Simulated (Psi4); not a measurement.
# SiH3Cl (chlorosilane): B3LYP/6-31G(d) (spherical functions), part 2 of 2

Psi4 1.11.

## 3. The triplet: the energy at UB3LYP/6-31G(d) (spherical functions)

File calc.in:

```
memory 1600 mb

molecule {
  0 3
  Si    -0.112000     0.018600    -0.030900
  Cl     1.838300    -0.513500     0.329900
  H     -0.950900    -0.488300     1.079100
  H     -0.534700    -0.585700    -1.314900
  H     -0.190800     1.495400    -0.104700
  symmetry c1
}

set globals {
  reference uks
  puream true
  e_convergence 1e-09
  d_convergence 1e-08
  scf_type pk
  dft_radial_points 99
  dft_spherical_points 590
  maxiter 100
}

energy_value, wavefunction = energy('b3lyp/6-31G*', return_wfn=True)
oeprop(wavefunction, 'LOWDIN_CHARGES', 'WIBERG_LOWDIN_INDICES', 'MAYER_INDICES', title='B3LYP')
print_variables()
```

Run with:

```console
$ psi4 -n 1 calc.in calc.out
```

calc.out:

```text
Psi4 1.11 release

   => Loading Basis Set <=

    Name: 6-31G*
    Role: ORBITAL
    Keyword: BASIS

         ---------------------------------------------------------
                                   SCF
                              UKS Reference
                        1 Threads,   1525 MiB Core
         ---------------------------------------------------------

  ==> Geometry <==

    Molecular point group: c1
    Full point group: C1

    Geometry (in Angstrom), charge = 0, multiplicity = 3:

       Center              X                  Y                   Z               Mass
    ------------   -----------------  -----------------  -----------------  -----------------
         SI          -1.013333641684     0.276469180532    -0.187466466514    27.976926534650
         CL           0.936966358316    -0.255630819468     0.173333533486    34.968852682000
         H           -1.852233641684    -0.230430819468     0.922533533486     1.007825032230
         H           -1.436033641684    -0.327830819468    -1.471466466514     1.007825032230
         H           -1.092133641684     1.753269180532    -0.261266466514     1.007825032230

  Running in c1 symmetry.

  Rotational constants: A =      2.82833  B =      0.22178  C =      0.22178 [cm^-1]
  Rotational constants: A =  84791.31665  B =   6648.76102  C =   6648.74167 [MHz]
  Nuclear repulsion =   86.337218216617615

  Charge       = 0
  Multiplicity = 3
  Electrons    = 34
  Nalpha       = 18
  Nbeta        = 16

  ==> Algorithm <==

  SCF Algorithm Type is PK.
  DIIS enabled.
  MOM disabled.
  Fractional occupation disabled.
  Guess Type is SAD.
  Energy threshold   = 1.00e-09
  Density threshold  = 1.00e-08
  Integral threshold = 1.00e-12

  ==> Primary Basis <==

  Basis Set: 6-31G*
    Blend: 6-31G*
    Number of shells: 22
    Number of basis functions: 42
    Number of Cartesian functions: 44
    Spherical Harmonics?: true
    Max angular momentum: 2

  ==> DFT Potential <==

   => LibXC <=

    Version 7.1.2

   => Composite Functional: B3LYP <=

    B3LYP Hyb-GGA Exchange-Correlation Functional

    Deriv               =              1
    GGA                 =           TRUE
    Meta                =          FALSE

    Exchange Hybrid     =           TRUE
    MP2 Hybrid          =          FALSE

   => Exchange Functionals <=

    0.0800   Slater exchange
    0.7200         Becke 88

   => Exact (HF) Exchange <=

    0.2000               HF

   => Correlation Functionals <=

    0.1900   Vosko, Wilk & Nusair (VWN5_RPA)
    0.8100   Lee, Yang & Parr

   => LibXC Density Thresholds  <==

    XC_HYB_GGA_XC_B3LYP:  1.00E-15

   => Molecular Quadrature <=

    Radial Scheme          =       TREUTLER
    Pruning Scheme         =           NONE
    Nuclear Scheme         =       TREUTLER

    Blocking Scheme        =         OCTREE
    BS radius alpha        =              1
    Pruning alpha          =              1
    Radial Points          =             99
    Spherical Points       =            590
    Total Points           =         277606
    Total Blocks           =           2051
    Max Points             =            256
    Max Functions          =             42
    Weights Tolerance      =       1.00E-15

  ==> Integral Setup <==

  Using in-core PK algorithm.
   Calculation information:
      Number of atoms:                   5
      Number of AO shells:              22
      Number of primitives:             66
      Number of atomic orbitals:        44
      Number of basis functions:        42

      Integral cutoff                 1.00e-12
      Number of threads:                 1

  Performing in-core PK
  Using 816312 doubles for integral storage.
  We computed 31175 shell quartets total.
  Whereas there are 32131 unique shell quartets.

  ==> DiskJK: Disk-Based J/K Matrices <==

    J tasked:                  Yes
    K tasked:                  Yes
    wK tasked:                  No
    Memory [MiB]:              851
    Schwarz Cutoff:          1E-12

  Cached 100.0% of DFT collocation blocks in 0.286 [GiB].

  Minimum eigenvalue in the overlap matrix is 1.6928703369E-02.
  Reciprocal condition number of the overlap matrix is 4.4737268309E-03.
    Using symmetric orthogonalization.

  ==> Pre-Iterations <==

  SCF Guess: Superposition of Atomic Densities via on-the-fly atomic UHF (no occupation information).

   -------------------------
    Irrep   Nso     Nmo
   -------------------------
     A         42      42
   -------------------------
    Total      42      42
   -------------------------

  ==> Iterations <==

                        Total Energy        Delta E     RMS |[F,P]|

   @UKS iter SAD:  -751.26109642450331   -7.51261e+02   0.00000e+00
   @UKS iter   1:  -751.20775905083087    5.33374e-02   5.83770e-03 DIIS/ADIIS
   @UKS iter   2:  -751.15848321679721    4.92758e-02   8.18028e-03 DIIS/ADIIS
   @UKS iter   3:  -751.25429930911014   -9.58161e-02   2.73811e-03 DIIS/ADIIS
   @UKS iter   4:  -751.26457540314243   -1.02761e-02   6.16515e-04 DIIS/ADIIS
   @UKS iter   5:  -751.26513175930108   -5.56356e-04   9.86356e-05 DIIS
   @UKS iter   6:  -751.26515230955260   -2.05503e-05   5.63802e-05 DIIS
   @UKS iter   7:  -751.26515841882440   -6.10927e-06   2.50088e-05 DIIS
   @UKS iter   8:  -751.26515964293003   -1.22411e-06   9.15358e-06 DIIS
   @UKS iter   9:  -751.26515988962478   -2.46695e-07   3.01333e-06 DIIS
   @UKS iter  10:  -751.26516001631512   -1.26690e-07   2.38908e-06 DIIS
   @UKS iter  11:  -751.26516013493767   -1.18623e-07   2.23212e-06 DIIS
   @UKS iter  12:  -751.26516056073240   -4.25795e-07   2.11288e-06 DIIS
   @UKS iter  13:  -751.26516119553412   -6.34802e-07   1.71796e-06 DIIS
   @UKS iter  14:  -751.26516196213572   -7.66602e-07   1.64672e-06 DIIS
   @UKS iter  15:  -751.26516231585640   -3.53721e-07   1.04721e-06 DIIS
   @UKS iter  16:  -751.26516245528217   -1.39426e-07   6.14102e-07 DIIS
   @UKS iter  17:  -751.26516248945916   -3.41770e-08   2.52607e-07 DIIS
   @UKS iter  18:  -751.26516249193810   -2.47894e-09   1.61571e-07 DIIS
   @UKS iter  19:  -751.26516249201995   -8.18545e-11   5.61353e-08 DIIS
   @UKS iter  20:  -751.26516249202348   -3.52429e-12   2.35360e-08 DIIS
   @UKS iter  21:  -751.26516249202564   -2.16005e-12   1.27609e-08 DIIS
   @UKS iter  22:  -751.26516249202621   -5.68434e-13   1.36000e-09 DIIS
  Energy and wave function converged.

  ==> Post-Iterations <==

   Electrons on quadrature grid:
      Nalpha   =   17.9999997896 ; deviation = -2.104e-07
      Nbeta    =   15.9999999762 ; deviation = -2.379e-08
      Ntotal   =   33.9999997658 ; deviation = -2.342e-07

   @Spin Contamination Metric:   3.852203884E-03
   @S^2 Expected:                2.000000000E+00
   @S^2 Observed:                2.003852204E+00
   @S   Expected:                1.000000000E+00
   @S   Observed:                1.000000000E+00

    Orbital Energies [Eh]
    ---------------------

    Alpha Occupied:

       1A   -101.588958     2A    -66.131658     3A     -9.523945
       4A     -7.289107     5A     -7.279943     6A     -7.274587
       7A     -5.299566     8A     -3.659345     9A     -3.657764
      10A     -3.654620    11A     -0.900409    12A     -0.578667
      13A     -0.448063    14A     -0.435485    15A     -0.412021
      16A     -0.383356    17A     -0.350044    18A     -0.075665

    Alpha Virtual:

      19A      0.039528    20A      0.046985    21A      0.076011
      22A      0.171177    23A      0.201333    24A      0.209895
      25A      0.211756    26A      0.359140    27A      0.408644
      28A      0.425905    29A      0.509213    30A      0.521576
      31A      0.553432    32A      0.641467    33A      0.649139
      34A      0.681113    35A      0.778710    36A      0.779167
      37A      0.867392    38A      0.892524    39A      0.946114
      40A      1.096550    41A      1.126698    42A      1.261957

    Beta Occupied:

       1A   -101.582803     2A    -66.129178     3A     -9.517785
       4A     -7.274101     5A     -7.273620     6A     -7.270720
       7A     -5.296524     8A     -3.654902     9A     -3.652778
      10A     -3.652701    11A     -0.862308    12A     -0.547275
      13A     -0.412481    14A     -0.396951    15A     -0.383524
      16A     -0.334861

    Beta Virtual:

      17A     -0.284254    18A      0.003085    19A      0.059835
      20A      0.061121    21A      0.098246    22A      0.191546
      23A      0.214901    24A      0.220297    25A      0.230680
      26A      0.376019    27A      0.435882    28A      0.438029
      29A      0.536494    30A      0.536732    31A      0.572267
      32A      0.659551    33A      0.661512    34A      0.705557
      35A      0.820146    36A      0.821856    37A      0.908437
      38A      0.909123    39A      0.969694    40A      1.132607
      41A      1.142261    42A      1.284715

    Final Occupation by Irrep:
              A
    DOCC [    16 ]
    SOCC [     2 ]
    NA   [    18 ]
    NB   [    16 ]

  @UKS Final Energy:  -751.26516249202621

   => Energetics <=

    Nuclear Repulsion Energy =             86.3372182166176145
    One-Electron Energy =               -1209.2100979481210743
    Two-Electron Energy =                 412.0999486451920006
    DFT Exchange-Correlation Energy =     -40.4922314057147261
    Empirical Dispersion Energy =           0.0000000000000000
    VV10 Nonlocal Energy =                  0.0000000000000000
    Total Energy =                       -751.2651624920262066

  UHF NO Occupations:
  HONO-2 :   16  A 1.9986819
  HONO-1 :   17  A 1.0000000
  HONO-0 :   18  A 1.0000000
  LUNO+0 :   19  A 0.0013181
  LUNO+1 :   20  A 0.0003449
  LUNO+2 :   21  A 0.0001545
  LUNO+3 :   22  A 0.0000422

Computation Completed

Properties will be evaluated at   0.000000,   0.000000,   0.000000 [a0]

Properties computed using the SCF density matrix

 Multipole Moments:

 ------------------------------------------------------------------------------------
     Multipole            Electronic (a.u.)      Nuclear  (a.u.)        Total (a.u.)
 ------------------------------------------------------------------------------------

 L = 1.  Multiply by 2.5417464519 to convert [e a0] to [Debye]
 Dipole X            :          5.3985422           -4.9863142            0.4122280
 Dipole Y            :         -1.5826033            1.3603234           -0.2222799
 Dipole Z            :          1.1874111           -0.9222995            0.2651116
 Magnitude           :                                                    0.5381677

 ------------------------------------------------------------------------------------

	total time  =         24 seconds =       0.40 minutes

Properties will be evaluated at   0.000000,   0.000000,   0.000000 [a0]

Properties computed using the B3LYP density matrix

  Lowdin Charges: (a.u.)
   Center  Symbol    Alpha    Beta     Spin     Total
       1    SI     7.58357  6.67275  0.91082 -0.25632
       2    CL     8.85021  8.05599  0.79422  0.09379
       3     H     0.55099  0.34137  0.20961  0.10764
       4     H     0.50761  0.46495  0.04266  0.02744
       5     H     0.50761  0.46494  0.04268  0.02745

  Total alpha = 18.00000, Total beta = 16.00000, Total charge = -0.00000

  Mayer Bond Indices:

  Total Bond Index:
  Irrep: 1 Size: 5 x 5

                 1                   2                   3                   4                   5

    1     0.00000000000000     0.41452665216432     0.75312940204479     0.89439251539213     0.89438119195520
    2     0.41452665216432     0.00000000000000     0.14832935268518     0.05081182738751     0.05082113303422
    3     0.75312940204479     0.14832935268518     0.00000000000000     0.00760949562667     0.00761233408797
    4     0.89439251539213     0.05081182738751     0.00760949562667     0.00000000000000     0.02461266802816
    5     0.89438119195520     0.05082113303422     0.00761233408797     0.02461266802816     0.00000000000000

  Alpha Contribution:
  Irrep: 1 Size: 5 x 5

                 1                   2                   3                   4                   5

    1     0.00000000000000    -0.21099484734749     0.46052286522054     0.47265567292040     0.47265573554673
    2    -0.21099484734749     0.00000000000000     0.00429365166023     0.00570571591017     0.00570608547977
    3     0.46052286522054     0.00429365166023     0.00000000000000     0.00398715810747     0.00398748745284
    4     0.47265567292040     0.00570571591017     0.00398715810747     0.00000000000000     0.00538551035021
    5     0.47265573554673     0.00570608547977     0.00398748745284     0.00538551035021     0.00000000000000

  Beta Contribution:
  Irrep: 1 Size: 5 x 5

                 1                   2                   3                   4                   5

    1     0.00000000000000     0.62552149951180     0.29260653682425     0.42173684247173     0.42172545640846
    2     0.62552149951180     0.00000000000000     0.14403570102495     0.04510611147734     0.04511504755444
    3     0.29260653682425     0.14403570102495     0.00000000000000     0.00362233751921     0.00362484663513
    4     0.42173684247173     0.04510611147734     0.00362233751921     0.00000000000000     0.01922715767794
    5     0.42172545640846     0.04511504755444     0.00362484663513     0.01922715767794     0.00000000000000

  Atomic Valences:

 #  #
 Irrep: 1
      1:    2.956429761556426
      2:    0.664488965271224
      3:    0.916680584444614
      4:    0.977426506434466
      5:    0.977427327105540

  Wiberg Bond Indices using Orthogonal Lowdin Orbitals:

  Total Bond Index:
  Irrep: 1 Size: 5 x 5

                 1                   2                   3                   4                   5

    1     0.00000000000000     1.19779918910022     0.78231306791867     0.91289009884045     0.91287721619290
    2     1.19779918910022     0.00000000000000     0.14715287487374     0.06506298970667     0.06507102937070
    3     0.78231306791867     0.14715287487374     0.00000000000000     0.01323656486613     0.01323874349894
    4     0.91289009884045     0.06506298970667     0.01323656486613     0.00000000000000     0.01881803166985
    5     0.91287721619290     0.06507102937070     0.01323874349894     0.01881803166985     0.00000000000000

  Alpha Contribution:
  Irrep: 1 Size: 5 x 5

                 1                   2                   3                   4                   5

    1     0.00000000000000     0.41506591715442     0.48294438068768     0.48388416510264     0.48388349382588
    2     0.41506591715442     0.00000000000000     0.01195480947954     0.01457806899417     0.01457821817615
    3     0.48294438068768     0.01195480947954     0.00000000000000     0.00394220554705     0.00394214601797
    4     0.48388416510264     0.01457806899417     0.00394220554705     0.00000000000000     0.00435318910066
    5     0.48388349382588     0.01457821817615     0.00394214601797     0.00435318910066     0.00000000000000

  Beta Contribution:
  Irrep: 1 Size: 5 x 5

                 1                   2                   3                   4                   5

    1     0.00000000000000     0.78273327194580     0.29936868723099     0.42900593373781     0.42899372236702
    2     0.78273327194580     0.00000000000000     0.13519806539420     0.05048492071250     0.05049281119455
    3     0.29936868723099     0.13519806539420     0.00000000000000     0.00929435931908     0.00929659748098
    4     0.42900593373781     0.05048492071250     0.00929435931908     0.00000000000000     0.01446484256919
    5     0.42899372236702     0.05049281119455     0.00929659748098     0.01446484256919     0.00000000000000

  Atomic Valences:

 #  #
 Irrep: 1
      1:    3.805879572052243
      2:    1.475086083051335
      3:    0.955941251157487
      4:    1.010007685083110
      5:    1.010005020732390

  Variable Map:
  ----------------------------------------------------------------------------
  "CURRENT ENERGY"              =>    -751.265162492026
  "CURRENT REFERENCE ENERGY"    =>    -751.265162492026
  "DD SOLVATION ENERGY"         =>       0.000000000000
  "DFT FUNCTIONAL TOTAL ENERGY" =>    -751.265162492026
  "DFT TOTAL ENERGY"            =>    -751.265162492026
  "DFT VV10 ENERGY"             =>       0.000000000000
  "DFT XC ENERGY"               =>     -40.492231405715
  "GRID ELECTRONS ALPHA"        =>      17.999999789636
  "GRID ELECTRONS BETA"         =>      15.999999976212
  "GRID ELECTRONS TOTAL"        =>      33.999999765848
  "NUCLEAR REPULSION ENERGY"    =>      86.337218216618
  "ONE-ELECTRON ENERGY"         =>   -1209.210097948121
  "PCM POLARIZATION ENERGY"     =>       0.000000000000
  "PE ENERGY"                   =>       0.000000000000
  "SCF ITERATION ENERGY"        =>    -751.265162492026
  "SCF ITERATIONS"              =>      22.000000000000
  "SCF TOTAL ENERGY"            =>    -751.265162492026
  "TWO-ELECTRON ENERGY"         =>     412.099948645192
  "XC GRID RADIAL POINTS"       =>      99.000000000000
  "XC GRID SPHERICAL POINTS"    =>     590.000000000000
  "XC GRID TOTAL POINTS"        =>  277606.000000000000

  Array Variable Map:
  ----------------------------------------------------------------------------
  "CURRENT DIPOLE"              =>       0.412227998571 ... 0.265111627206 1 by 3
  "SCF DIPOLE"                  =>       0.412227998571 ... 0.265111627206 1 by 3
  "SCF TOTAL ENERGIES"          =>    -751.261096424503 ... -751.265162492026 1 by 23

    Psi4 run time: 0:00:23.97
```

It took 26 s on 1 thread of Intel Xeon Platinum 8259CL at 2.50GHz (Skylake/Cascade Lake), shared host; peak memory 0.52 GiB.

## 4. Outcome

The summary covers parts 1 to 2.

Level: B3LYP/6-31G* (spherical functions).

| quantity | value |
| --- | --- |
| singlet: total energy | -751.52585 Eh |
| singlet: dipole moment | 1.68 D |
| singlet: HOMO energy | -8.66 eV |
| singlet: LUMO energy | -0.24 eV |
| singlet: HOMO–LUMO gap | 8.42 eV |
| singlet: largest force on an atom | 0.473 eV/Å |
| triplet: total energy | -751.26516 Eh |
| triplet: dipole moment | 1.37 D |
| triplet: HOMO energy (highest over α and β) | -2.06 eV |
| triplet: ⟨S²⟩ | 2.004 |
| vertical energy of the triplet above the singlet | 7.094 eV |

What this shows: At this shape the triplet lies 7.09 eV (684 kJ/mol) above the singlet. The largest force (singlet) is 0.47 eV/Å: the shape isn't a stationary point for this species at this level. At B3LYP/6-31G*: The measured dipole moment is 1.31 D (NIST CCCBDB); the computed value is 0.37 D (28 %) too high.
